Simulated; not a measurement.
With DFT-LDA with PAW potentials, LiBr in the rock salt structure (Fm-3m) relaxes to a = 5.310 Å. Li has 6 nearest neighbours from 2.65 Å (octahedral); Br has 6 nearest neighbours from 2.65 Å (octahedral). Against the elements it lies at -1.60 eV/atom, with no fitted shifts.

It is gapped at this level: 5.14 eV (smallest direct gap 5.15 eV). The valence maximum lies on the K–Γ line, 78 % of the way from K and the conduction minimum at Γ. Electrons at the band edge weigh 0.34 mₑ (isotropic). The hole mass is 0.41, 1.5, 9.0 mₑ (principal values).

An equation-of-state fit gives a bulk modulus of 33.3 GPa. The relaxed-ion elastic constants in GPa are C11 = 62.1, C12 = 19.0, C44 = 22.1. The elastic constants imply a Debye temperature near 296 K. Perturbation theory gives ε∞ = 3.69. Letting the ions move raises it to ε0 = 11.6. Born charges are Li +1.21, Br -1.21 e. The phonon dispersion is stable (no imaginary branch). Without the LO–TO term the highest mode at Γ lies at 196 cm⁻¹.

Measured, for comparison: gap (eV) 7.60 [temperature not stated; as given in arXiv:2211.14644] against 5.14 (no spin–orbit coupling); a (Å) 5.459 [0 K or low temperature; as given in Klaus Doll, Hermann Stoll, Physical review. B, Condensed matter (1998), arXiv:cond-mat/9801031] against 5.310; B₀ (GPa) 26.3 [0 K or low temperature; 4 K; as given in Klaus Doll, Hermann Stoll, Physical review. B, Condensed matter (1998), arXiv:cond-mat/9801031] against 33.3. The calculation is for a static lattice.

Symmetry was held in the LDA relaxation. The references are the lowest solids computed at this level, not always the standard phases. Scalar-relativistic: spin–orbit coupling is off unless named, which matters more the heavier the elements.

Potentials: the later of the program's two PAW sets.
